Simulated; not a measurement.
TiClO:
```
CELL_PARAMETERS angstrom
      3.18402     0.00000     0.00000
      0.00000     3.93911     0.00000
      0.00000     0.00000     7.25761
ATOMIC_POSITIONS crystal
  O  0.00000 0.00000 0.91678
  O  0.50000 0.50000 0.08322
  Cl 0.50000 0.50000 0.66516
  Cl 0.00000 0.00000 0.33484
  Ti 0.00000 0.50000 0.90814
  Ti 0.50000 0.00000 0.09186
```

Relaxed with LDA. Special points in fractions of this cell's reciprocal vectors: Γ (0.000, 0.000, 0.000); X (0.500, 0.000, 0.000); S (0.500, 0.500, 0.000); Y (0.000, 0.500, 0.000); Z (0.000, 0.000, 0.500); U (0.500, 0.000, 0.500); R (0.500, 0.500, 0.500); T (0.000, 0.500, 0.500).

Task: List the band energies nearest the Fermi level at these points for LDA in a plane-wave PAW code.

Result: In eV from the Fermi level; about four levels below and three above (degenerate sets whole), none deeper than 8.9 eV; points with the same levels are listed once.

```json
[
 {"k": "Γ", "below": "-3.11 -2.67 -0.71 -0.47", "above": "0.54 0.77 1.21"},
 {"k": "X", "below": "-3.22 -3.22 -0.87 -0.87", "above": "1.17 1.17 1.67 1.67"},
 {"k": "S", "below": "-4.58 -4.58 -3.48 -3.48", "above": "1.12 1.12 1.33 1.33"},
 {"k": "Y", "below": "-3.90 -3.90 -3.09 -3.09", "above": "0.08 0.08 1.45 1.45"},
 {"k": "Z", "below": "-3.15 -2.92 -0.71 -0.40", "above": "0.65 0.75 1.04"},
 {"k": "U", "below": "-3.24 -3.24 -0.81 -0.81", "above": "1.12 1.12 1.62 1.62"},
 {"k": "R", "below": "-4.63 -4.63 -3.34 -3.34", "above": "1.18 1.18 1.27 1.27"},
 {"k": "T", "below": "-3.09 -3.09 -2.98 -2.98", "above": "0.09 0.09 1.44 1.44"}
]
```

Space group Pmmn. The workflow started from an entry of the Crystallography Open Database (COD). Whether it is the stable phase at ambient conditions was not checked. The LDA relaxation kept the symmetry of its start; of distortions, only those at the zone centre were tested. The run is not spin-polarised. A crystal of weakly bound layers computed without a dispersion correction: the cell and the soft elastic constants depend strongly on that. The measured gap is 2.00 eV (optical gap; temperature not stated; as given in L. Pisani, R. Valentí, B. Montanari et al., Physical Review B (2007), arXiv:0710.1230), which this level misses.

Potentials: the later of the program's two PAW sets.
